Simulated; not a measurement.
# NO (doublet): one geometry, many settings, part 2 of 2

Gaussian basis; the settings change from run to run. The steps go on from the part before.

### 8 MRCISD+Q(7,4)/6-31G

Input file in.yaml:

```yaml
crystal:
  periodic: [false, false, false]
  atoms:
    - {symbol: N, position_ang: [0.000000, 0.000000, 0.000000]}
    - {symbol: O, position_ang: [0.000000, 0.000000, 1.139769]}
basis:
  gaussian: {orbitals: 6-31G}
magnetization: {spin_polarized: false, initial_magnetization: 1}
correlation: {method: fic_mrcisd_q, electrons: outside_noble_gas, active_space: {window: {electrons: 7, orbitals: 4}, states: [{multiplicity: 2, weights: [1, 1, 1]}], root: 0}}
```

The run is started by

```bash
> dft run in.yaml --threads 1 --pin off --events-out ev --progress --plain --max-ram 2393MiB
```

The log of the run:

```text
Functional definition: HF
  name "HF"
  cite "Fock, Z. Phys. 61, 126 (1930) doi:10.1007/BF01340294"
  parent pbe
  exchange = exact_x
  correlation = 0
340 factors; integrals over basis functions are off by at most 2.4e-8 eV
mean field evaluation 1: about -3514.2984 eV, gradient 1.4e1 eV
mean field evaluation 2: about -3514.3184 eV, gradient 1.4e1 eV
mean field evaluation 4: about -3514.8230 eV, gradient 3.7e0 eV
mean field evaluation 8: about -3514.8569 eV, gradient 2.4e-1 eV
mean field evaluation 16: about -3514.8582 eV, gradient 7.0e-1 eV
mean field -3514.85815692 eV, -129.1686548102 hartree, gradient 2.7e-6 eV, S^2 0.750000; 2 other end points of the search recorded, 0 dependent functions left out
reference -3514.85815692 eV, -129.1686548102 hartree; 8, 7 occupied and 10, 11 virtual orbitals, 340 factors
state -3514.73008214 eV, -129.1639481490 hartree
state -3506.48968194 eV, -128.8611190271 hartree
state -3506.36193775 eV, -128.8564245147 hartree
contracted CI cycle   1: correlation 0.00000000 eV, 0.0000000000 hartree, residual 2.30e1 eV
contracted CI cycle   2: correlation -5.46351545 eV, -0.2007804896 hartree, residual 4.92e0 eV
contracted CI cycle   3: correlation -5.84900814 eV, -0.2149470844 hartree, residual 1.39e0 eV
contracted CI cycle   4: correlation -5.88492318 eV, -0.2162669379 hartree, residual 4.74e-1 eV
contracted CI cycle   5: correlation -5.88924257 eV, -0.2164256726 hartree, residual 1.61e-1 eV
contracted CI cycle   6: correlation -5.88963961 eV, -0.2164402636 hartree, residual 4.51e-2 eV
contracted CI cycle   7: correlation -5.88967023 eV, -0.2164413888 hartree, residual 1.22e-2 eV
contracted CI cycle   8: correlation -5.88967252 eV, -0.2164414729 hartree, residual 3.38e-3 eV
contracted CI cycle   9: correlation -5.88967272 eV, -0.2164414803 hartree, residual 1.13e-3 eV
state -3514.73008214 eV, -129.1639481490 hartree; corrected -3521.11917752 eV, -129.3987430735 hartree
contracted CI cycle   1: correlation 0.00000000 eV, 0.0000000000 hartree, residual 1.97e1 eV
contracted CI cycle   2: correlation -4.27777581 eV, -0.1572053616 hartree, residual 3.96e0 eV
contracted CI cycle   3: correlation -4.54104725 eV, -0.1668804085 hartree, residual 1.16e0 eV
contracted CI cycle   4: correlation -4.58108753 eV, -0.1683518617 hartree, residual 8.41e-1 eV
contracted CI cycle   5: correlation -4.53846484 eV, -0.1667855068 hartree, residual 1.20e0 eV
contracted CI cycle   6: correlation -4.56611670 eV, -0.1678016938 hartree, residual 5.59e-1 eV
contracted CI cycle   7: correlation -4.57993787 eV, -0.1683096122 hartree, residual 5.44e-1 eV
contracted CI cycle   8: correlation -4.59177090 eV, -0.1687444680 hartree, residual 4.34e-1 eV
contracted CI cycle   9: correlation -4.59754891 eV, -0.1689568060 hartree, residual 2.42e-1 eV
contracted CI cycle  10: correlation -4.59888464 eV, -0.1690058934 hartree, residual 1.20e-1 eV
contracted CI cycle  11: correlation -4.59948936 eV, -0.1690281162 hartree, residual 1.18e-1 eV
contracted CI cycle  12: correlation -4.59840447 eV, -0.1689882473 hartree, residual 2.41e-1 eV
contracted CI cycle  13: correlation -4.59931698 eV, -0.1690217814 hartree, residual 7.94e-2 eV
contracted CI cycle  14: correlation -4.59946667 eV, -0.1690272824 hartree, residual 3.25e-2 eV
contracted CI cycle  15: correlation -4.59948526 eV, -0.1690279657 hartree, residual 1.06e-2 eV
contracted CI cycle  16: correlation -4.59948723 eV, -0.1690280379 hartree, residual 3.71e-3 eV
contracted CI cycle  17: correlation -4.59948755 eV, -0.1690280499 hartree, residual 1.79e-3 eV
contracted CI cycle  18: correlation -4.59948685 eV, -0.1690280242 hartree, residual 1.21e-2 eV
contracted CI cycle  19: correlation -4.59948750 eV, -0.1690280479 hartree, residual 1.05e-3 eV
contracted CI cycle  20: correlation -4.59948752 eV, -0.1690280486 hartree, residual 3.29e-4 eV
contracted CI cycle  21: correlation -4.59948752 eV, -0.1690280487 hartree, residual 1.04e-4 eV
state -3506.48968194 eV, -128.8611190271 hartree; corrected -3511.52852711 eV, -129.0462931719 hartree
contracted CI cycle   1: correlation 0.00000000 eV, 0.0000000000 hartree, residual 2.17e1 eV
contracted CI cycle   2: correlation -5.16567756 eV, -0.1898351490 hartree, residual 5.08e0 eV
contracted CI cycle   3: correlation -5.63440990 eV, -0.2070607446 hartree, residual 1.68e0 eV
contracted CI cycle   4: correlation -5.69393576 eV, -0.2092482798 hartree, residual 7.56e-1 eV
contracted CI cycle   5: correlation -5.70667428 eV, -0.2097164115 hartree, residual 3.72e-1 eV
contracted CI cycle   6: correlation -5.71026997 eV, -0.2098485508 hartree, residual 2.14e-1 eV
contracted CI cycle   7: correlation -5.71215214 eV, -0.2099177193 hartree, residual 1.88e-1 eV
contracted CI cycle   8: correlation -5.71351669 eV, -0.2099678655 hartree, residual 1.21e-1 eV
contracted CI cycle   9: correlation -5.71387181 eV, -0.2099809160 hartree, residual 5.04e-2 eV
contracted CI cycle  10: correlation -5.71393348 eV, -0.2099831823 hartree, residual 2.05e-2 eV
contracted CI cycle  11: correlation -5.71394145 eV, -0.2099834754 hartree, residual 6.45e-3 eV
contracted CI cycle  12: correlation -5.71394216 eV, -0.2099835013 hartree, residual 1.75e-3 eV
contracted CI cycle  13: correlation -5.71394221 eV, -0.2099835033 hartree, residual 5.37e-4 eV
contracted CI cycle  14: correlation -5.71394222 eV, -0.2099835035 hartree, residual 1.71e-4 eV
state -3506.36193775 eV, -128.8564245147 hartree; corrected -3512.67958377 eV, -129.0885937237 hartree
WARN: 1 active orbitals are nearly empty or full. The corrections depend on them more than the energy does, and are more stable in an active space without them
Total energy: -3521.11917752 eV, -129.3987430735 hartree
```

Wall time 0.72 s (1 thread of Arm Neoverse V1, shared host).

From the report: 3 determinants; active occupations (of the averaged states) 2.00, 1.67, 1.67, 1.67. The report marks this result as in doubt.

### 9 CASCI(3,2)/6-31G

Input file in.yaml:

```yaml
crystal:
  periodic: [false, false, false]
  atoms:
    - {symbol: N, position_ang: [0.000000, 0.000000, 0.000000]}
    - {symbol: O, position_ang: [0.000000, 0.000000, 1.139769]}
basis:
  gaussian: {orbitals: 6-31G}
magnetization: {spin_polarized: false, initial_magnetization: 1}
correlation: {active_space: {window: {electrons: 3, orbitals: 2}, fixed_orbitals: true}}
```

Launched as before.

The log of the run:

```text
Functional definition: HF
  name "HF"
  cite "Fock, Z. Phys. 61, 126 (1930) doi:10.1007/BF01340294"
  parent pbe
  exchange = exact_x
  correlation = 0
212 factors; integrals over basis functions are off by at most 8.3e-5 eV
mean field evaluation 1: about -3514.2984 eV, gradient 1.4e1 eV
mean field evaluation 2: about -3514.3184 eV, gradient 1.4e1 eV
mean field evaluation 4: about -3514.8230 eV, gradient 3.7e0 eV
mean field evaluation 8: about -3514.8569 eV, gradient 2.4e-1 eV
mean field evaluation 16: about -3514.8582 eV, gradient 7.0e-1 eV
mean field -3514.85810278 eV, -129.1686528208 hartree, gradient 2.7e-6 eV, S^2 0.750000; 2 other end points of the search recorded, 0 dependent functions left out
reference -3514.85810278 eV, -129.1686528208 hartree; 8, 7 occupied and 10, 11 virtual orbitals, 212 factors
state -3514.85810278 eV, -129.1686528208 hartree
Total energy: -3514.85810278 eV, -129.1686528208 hartree
```

Run time: 0.12 s. Hardware: 1 thread of Arm Neoverse V1, shared host.

From the report: 1 determinant; active occupations 2.00, 1.00. With so small a space the active step adds no correlation: the energy is the mean field's.

### 10 NEVPT2(3,2)/def2-SVPD

Input file in.yaml:

```yaml
crystal:
  periodic: [false, false, false]
  atoms:
    - {symbol: N, position_ang: [0.000000, 0.000000, 0.000000]}
    - {symbol: O, position_ang: [0.000000, 0.000000, 1.139769]}
basis:
  gaussian: {orbitals: def2-SVPD}
magnetization: {spin_polarized: false, initial_magnetization: 1}
correlation: {method: sc_nevpt2, electrons: outside_noble_gas, active_space: {window: {electrons: 3, orbitals: 2}, states: [{multiplicity: 2, weights: [0.5, 0.5]}], root: 0}}
accuracy: high
scf: {lower_state_search: off}
```

Launched as before.

The log of the run:

```text
Functional definition: HF
  name "HF"
  cite "Fock, Z. Phys. 61, 126 (1930) doi:10.1007/BF01340294"
  parent pbe
  exchange = exact_x
  correlation = 0
these checks for a lower state are left out or cut short: stability, starts, cluster_reference, orbital_swaps, neighbouring_geometries, increment
786 factors; integrals over basis functions are off by at most 3.3e-9 eV
mean field evaluation 1: about -3513.4274 eV, gradient 1.7e1 eV
mean field evaluation 2: about -3513.4343 eV, gradient 1.7e1 eV
mean field evaluation 4: about -3514.0628 eV, gradient 4.1e0 eV
mean field evaluation 8: about -3514.1047 eV, gradient 2.6e-1 eV
mean field -3514.10595244 eV, -129.1410118057 hartree, gradient 4.8e-8 eV, S^2 0.750000; 0 other end points of the search recorded, 0 dependent functions left out
reference -3514.10595244 eV, -129.1410118057 hartree; 8, 7 occupied and 35, 36 virtual orbitals, 786 factors
state -3513.86589811 eV, -129.1321899717 hartree
state -3505.63758143 eV, -128.8298049110 hartree
state -3513.86589811 eV, -129.1321899717 hartree; corrected -3523.42565686 eV, -129.4835046259 hartree
state -3505.63758143 eV, -128.8298049110 hartree; corrected -3512.88420986 eV, -129.0961135938 hartree
Total energy: -3523.42565686 eV, -129.4835046259 hartree
Checks for a lower state left out: stability, starts, cluster_reference, orbital_swaps, neighbouring_geometries, increment
```

It took 0.6 s on 1 thread of Arm Neoverse V1, shared host.

From the report: 1 determinant; active occupations (of the averaged states) 1.50, 1.50.

### 11 All runs side by side

Where basis and cores are those of an earlier FCI/6-31G run (-3521.2860 eV), and the state is the same kind, the miss against it is given. † marks a result that the program doubts.

```tsv
level	correlated	functions	energy (eV)	from FCI (meV)	time
BCCD(T)/STO-3G (on PBE orbitals)	all	10	-3473.5917		0.87 s
MRCISD+Q(1,5)/6-31G †	outside noble gas	18	-3521.1137	172.3	0.75 s
CCSD on ROHF/6-31G	outside noble gas	18	-3521.0313	254.7	0.33 s
CCSD/6-31G (on PBE0 orbitals)	valence	18	-3520.9821	303.8	0.42 s
MRCISD+Q(1,4)/6-31G †	outside noble gas	18	-3521.1137	172.3	0.51 s
NEVPT2(9,6)/cc-pVDZ (mean of several states)	all	28	-3521.6164		0.45 s
MRCISD+Q(7,4)/6-31G (lowest root of an average) †	outside noble gas	18	-3521.1192		0.72 s
CASCI(3,2)/6-31G		18	-3514.8581	6427.9	0.12 s
NEVPT2(3,2)/def2-SVPD (lowest root of an average)	outside noble gas	43	-3523.4257		0.6 s
```

### 12 Summary of results

What follows sums up all 2 parts.

| quantity | value |
| --- | --- |
| runs | 9 |
| quickest | CASCI(3,2)/6-31G, 0.12 s |
| slowest | BCCD(T)/STO-3G (on PBE orbitals), 0.87 s |

What this shows: Total energies in different bases, with other cores or another treatment of relativity can't be set against each other. BCCD(T)/STO-3G (on PBE orbitals) took 7 times as long as CASCI(3,2)/6-31G; the jobs differ in more than the method. Among the correlated runs with a miss given, it spans +172 to +304 meV. Hartree-Fock, CASSCF and CASCI lack dynamic correlation by design. Cores frozen from Kohn-Sham orbitals shift the total energy.
